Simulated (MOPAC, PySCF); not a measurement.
**Diamond: properties by level of theory**

Reference values: lattice constant a 3.553 Å (measured, static lattice: zero-point anharmonic expansion removed, our sources range from 3.543 to 3.555; as tabulated in Mejia-Rodriguez and Trickey (2018), arXiv:1807.09216); bulk modulus 455 GPa (measured, 0 K value with the zero-point phonon effect removed; as tabulated in Mejia-Rodriguez and Trickey (2018), arXiv:1807.09216).

```json
[
 {"level (code)": "MNDO semi-empirical Hartree-Fock (MOPAC)", "lattice constant a (Å)": "3.633", "bulk modulus B0 (GPa)": "769"},
 {"level (code)": "PM6 semi-empirical Hartree-Fock (MOPAC)", "lattice constant a (Å)": "3.594", "bulk modulus B0 (GPa)": "734"},
 {"level (code)": "PM7 semi-empirical Hartree-Fock (MOPAC)", "lattice constant a (Å)": "3.572", "bulk modulus B0 (GPa)": "715"},
 {"level (code)": "Hartree–Fock (PySCF)", "lattice constant a (Å)": "3.550", "bulk modulus B0 (GPa)": "501"},
 {"level (code)": "MP2 (PySCF)", "lattice constant a (Å)": "3.537", "bulk modulus B0 (GPa)": "469"}
]
```

Differences from the reference values (errors of the level alone only where the reference is corrected to a static lattice):

```csv
level,lattice constant a (%),bulk modulus (%)
MNDO semi-empirical Hartree-Fock (MOPAC),+2.25,+69
PM6 semi-empirical Hartree-Fock (MOPAC),+1.15,+61
PM7 semi-empirical Hartree-Fock (MOPAC),+0.53,+57
Hartree–Fock,-0.08,+10.1
MP2,-0.45,+3.1
```

Nearest: lattice constant a, Hartree–Fock, MP2 or PM7 semi-empirical Hartree-Fock (MOPAC), too close to rank, as the first two carry a numerical uncertainty of at least 0.02 Å; bulk modulus, MP2.

Caveats: the method was fitted mainly to molecules (MNDO semi-empirical Hartree-Fock (MOPAC), PM6 semi-empirical Hartree-Fock (MOPAC), PM7 semi-empirical Hartree-Fock (MOPAC)); the run uses a supercell at the zone centre in place of a k mesh (MNDO semi-empirical Hartree-Fock (MOPAC), PM6 semi-empirical Hartree-Fock (MOPAC), PM7 semi-empirical Hartree-Fock (MOPAC)).

Differences are worked out from the printed values.

Computed values are for the static lattice.
